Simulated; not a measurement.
Computed properties of Sn

Sn:
```cif
data_Sn2
_chemical_formula_sum 'Sn2'
_space_group_name_H-M_alt 'P 1'
_space_group_IT_number 1
_cell_length_a 4.57763
_cell_length_b 4.57763
_cell_length_c 4.57763
_cell_angle_alpha 60.000
_cell_angle_beta 60.000
_cell_angle_gamma 60.000
loop_
_space_group_symop_operation_xyz
  'x, y, z'
loop_
_atom_site_label
_atom_site_type_symbol
_atom_site_fract_x
_atom_site_fract_y
_atom_site_fract_z
_atom_site_occupancy
Sn1 Sn 0.50000 0.50000 0.50000 1
Sn2 Sn 0.75000 0.75000 0.75000 1
```

Space group Fd-3m (No. 227), diamond; conventional cell a = b = c = 6.4737 Å, α = β = γ = 90.00°.

Method: DFT-LDA with PAW potentials. Geometry: relaxed at this level of theory. Other levels are named where they apply.

### Cell and energy

* **Volume per atom**: 33.91 Å³
* **Density**: 5.81 g/cm³

### Electronic structure

* **Electronic character**: metallic (no gap)
* **Density of states at the Fermi level**: 0.04 states/eV per atom (mean over ±0.08 eV)

### Mechanics

* **Bulk modulus (Birch–Murnaghan fit)**: 44.6 GPa
* **Pressure derivative B′**: 4.9
* **Elastic constants (relaxed ions, GPa)**: C11 = 66.3, C12 = 34.0, C44 = 28.5
* **Mechanical stability**: stable (all eigenvalues of C positive)
* **Hill bulk and shear moduli**: 44.7 and 22.7 GPa
* **Young's modulus**: 58.2 GPa
* **Poisson's ratio**: 0.28
* **Debye temperature from the elastic constants**: 203 K

### Phonons

* **Highest zone-centre frequency**: 185 cm⁻¹
* **Zone-centre stability**: no imaginary mode at Γ
* **Dynamical stability on the path**: stable (no imaginary branch)
* **Zero-point energy**: 22.4 meV/atom
* **Vibrational entropy at 300 K**: 43.6 J/(K·mol of atoms)

Measured values beside these (the calculation is for a static lattice, so differences also hold thermal and zero-point effects unless the basis says static lattice):

```tsv
quantity	measured	LDA	basis and source
gap (eV)	0.00	0.00 (no spin–orbit coupling)	temperature not stated; as given in arXiv:1807.05623
a (Å)	6.477	6.474	static lattice; 0 K; static lattice: zero-point anharmonic expansion removed; as given in Daniel Mejia-Rodriguez, S. B. Trickey, Physical review. B. (2018), arXiv:1807.09216
B₀ (GPa)	42.8	44.6	static lattice; 0 K; 0 K value with the zero-point phonon effect removed; as given in Daniel Mejia-Rodriguez, S. B. Trickey, Physical review. B. (2018), arXiv:1807.09216
C11 (GPa)	69.0	66.3	0 K or low temperature; as given in arXiv:2110.11888
C12 (GPa)	29.3	34.0	0 K or low temperature; as given in arXiv:2110.11888
C44 (GPa)	36.2	28.5	0 K or low temperature; as given in arXiv:2110.11888
```

This is a known low-temperature phase of the composition, computed here at zero pressure and temperature. The LDA relaxation kept the symmetry of its start. As this level gives no gap, shear constants depend on the k-mesh and smearing (Fermi–Dirac, 0.1 eV here). As this level gives no gap, phonon frequencies hold no LO–TO term and depend on the k-mesh and smearing (Fermi–Dirac, 0.1 eV here). Scalar-relativistic: spin–orbit coupling is off unless named, which matters more the heavier the elements.

Potentials: the earlier of the program's two PAW sets. The files were generated under PBE; for other functionals the program regenerates the frozen cores, and for LDA and PBEsol the local potential too.
